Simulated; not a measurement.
Zinc-blende ZnTe was calculated with HSE06 (PAW).

Settings: plane-wave cutoff 460 eV, 8×8×8 k mesh, Fermi–Dirac smearing 0.01 eV, scalar-relativistic PAW data made under PBE.

The direct gap at Γ against volume; x = 100 ln(V/28.901 Å³). One gap is withheld.

| V (Å³/atom) | x | gap (eV) |
|---|---|---|
| 27.572 | -4.71 | 2.425 |
| 28.297 | -2.11 | 2.287 |
| 28.901 | 0.00 | 2.176 |
| 29.748 | 2.89 | 2.027 |
| 30.474 | 5.30 | ? |

Problem. Fit a straight line to the rows shown, give the volume deformation potential and predict the withheld gap.

Solution. Means of the 4 rows: x̄ = -0.983, ȳ = 2.2287 eV. Σ(x − x̄)(y − ȳ) = -1.6303 and Σ(x − x̄)² = 31.127, so the slope is -0.0524 eV per unit of x, and dE_g/d ln V = -5.2 eV. At x = 5.30: 2.2287 + (-0.0524) × (5.30 − (-0.983)) = 1.899 eV. The run gives 1.905 eV, 0.006 eV above the line, as the curve bends the same way over all rows.

Measured, for comparison: band gap 2.43 eV (zero-point renormalisation of 40 meV (experimental, the table's column) added back, direct; as tabulated in Miglio et al. (2020), arXiv:2011.12765).

Spin–orbit coupling is not included; with these elements it can move the gap by several tenths of an eV or more.
